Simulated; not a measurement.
**SiO2+ (quartet): inputs that go wrong**

2 inputs are run for SiO2+ (quartet) as typed; the log has to tell whether the result can be used and what must change.

The runs use an electronic-structure code, Gaussian basis; the settings change from run to run.

35 further runs of the same task are left out: 12 for a known fault of the program, 7 that didn't finish, 16 set aside as unsound or not needed. Runs told in other sessions of the task aren't counted.

**1. What is computed**

The geometry is a PBE0/def2-TZVP stationary point (not a proven minimum) of the parent state, kept for this charge and spin.

3 atoms, charge 1, spin multiplicity 4.

Atoms are counted from 1 here; the program's logs count them from 0.

Bond lengths: O1–O2 1.343 Å, O2–Si3 1.710 Å. Angles: O1–O2–Si3 113.5°.

Geometry (Å):

```csv
atom,x (Å),y (Å),z (Å)
O1,0.0000,-0.3459,1.4558
O2,0.0000,0.5646,0.4684
Si3,0.0000,-0.1246,-1.0962
```

**2. Attempt 1**

Input file in.yaml:

```yaml
crystal:
  periodic: [false, false, false]
  atoms:
    - {symbol: O, position_ang: [0.000000, -0.345870, 1.455845]}
    - {symbol: O, position_ang: [0.000000, 0.564635, 0.468388]}
    - {symbol: Si, position_ang: [0.000000, -0.124623, -1.096174]}
basis:
  gaussian: {orbitals: cc-pVDZ}
total_charge: 1
magnetization: {spin_polarized: false, initial_magnetization: 3}
correlation: {method: sc_nevpt2, electrons: outside_noble_gas, active_space: {window: {electrons: 2, orbitals: 1}}}
```

On the command line:

```sh
$ dft run in.yaml --threads 1 --pin off --events-out ev --progress --plain --max-ram 2393MiB
```

Output:

```text
Functional definition: HF
  name "HF"
  cite "Fock, Z. Phys. 61, 126 (1930) doi:10.1007/BF01340294"
  parent pbe
  exchange = exact_x
  correlation = 0
446 factors; integrals over basis functions are off by at most 8.4e-4 eV
mean field evaluation 1: about -11905.7198 eV, gradient 5.6e1 eV
mean field evaluation 2: about -11905.8742 eV, gradient 5.6e1 eV
mean field evaluation 4: about -11919.5394 eV, gradient 2.3e1 eV
mean field evaluation 8: about -11921.5396 eV, gradient 1.4e0 eV
mean field evaluation 16: about -11921.6121 eV, gradient 3.9e-1 eV
mean field evaluation 32: about -11915.5604 eV, gradient 4.0e1 eV
mean field evaluation 64: about -11921.2442 eV, gradient 2.8e-5 eV
mean field evaluation 96: about -11920.7469 eV, gradient 5.3e-1 eV
mean field evaluation 128: about -11921.9394 eV, gradient 9.1e-1 eV
mean field evaluation 160: about -11921.9978 eV, gradient 2.9e-1 eV
mean field evaluation 192: about -11918.1214 eV, gradient 2.8e1 eV
mean field evaluation 224: about -11916.2029 eV, gradient 5.1e0 eV
mean field evaluation 256: about -11921.2168 eV, gradient 2.3e-2 eV
mean field -11922.00300650 eV, -438.1255294652 hartree, gradient 2.6e-6 eV, S^2 3.750000; 17 other end points of the search recorded, 0 dependent functions left out
reference -11922.00300650 eV, -438.1255294652 hartree; 16, 13 occupied and 30, 33 virtual orbitals, 446 factors
Error: 2 electrons in 1 orbitals form no window around the highest filled level of the reference
```

Run time: 2.8 s. Hardware: 1 thread of Arm Neoverse V1, shared host.

What is wrong: The run stopped with an error. The active window can't be built from these electrons and orbitals. To mend it, choose counts that fit the spin, the electrons and the basis.

**3. Attempt 2**

Input file in.yaml:

```yaml
crystal:
  periodic: [false, false, false]
  atoms:
    - {symbol: O, position_ang: [0.000000, -0.345870, 1.455845]}
    - {symbol: O, position_ang: [0.000000, 0.564635, 0.468388]}
    - {symbol: Si, position_ang: [0.000000, -0.124623, -1.096174]}
basis:
  gaussian: {orbitals: 6-31G}
total_charge: 1
magnetization: {spin_polarized: false, initial_magnetization: 3}
hamiltonian: {xc: {name: PBE0}}
correlation: {method: mp2, frozen_orbitals: {O: 20}}
```

Same command.

Output:

```text
Functional definition: PBE0
  name "PBE0"
  cite "Adamo & Barone, J. Chem. Phys. 110, 6158 (1999) doi:10.1063/1.478522"
  cite "Perdew, Burke & Ernzerhof, Phys. Rev. Lett. 77, 3865 (1996) doi:10.1103/PhysRevLett.77.3865"
  parent pbe
  parameter a = 0.25
  parameter kappa = 0.804
  parameter beta = 0.06672455060314922
  exchange = (1 - a)*pbe_x(kappa = kappa, mu = beta*pi^2/3) + a*exact_x
  correlation = pbe_c(beta = beta)
Error: "frozen_orbitals" has no count for Si
```

It took 0.06 s on 1 thread of Arm Neoverse V1, shared host.

**Diagnosis.** The run was refused. The frozen-orbital counts are incomplete or too large. Cure: leave frozen_orbitals out, or give each element a count that its core has.

**4. How the runs ended**

```csv
attempt,level,ended,cause,time
1,"NEVPT2(2,1)/cc-pVDZ",stopped by an error,the active window can't be built from these electrons and orbitals,2.8 s
2,MP2/6-31G,refused,the frozen-orbital counts are incomplete or too large,0.06 s
```

1 stopped by an error, 1 refused.
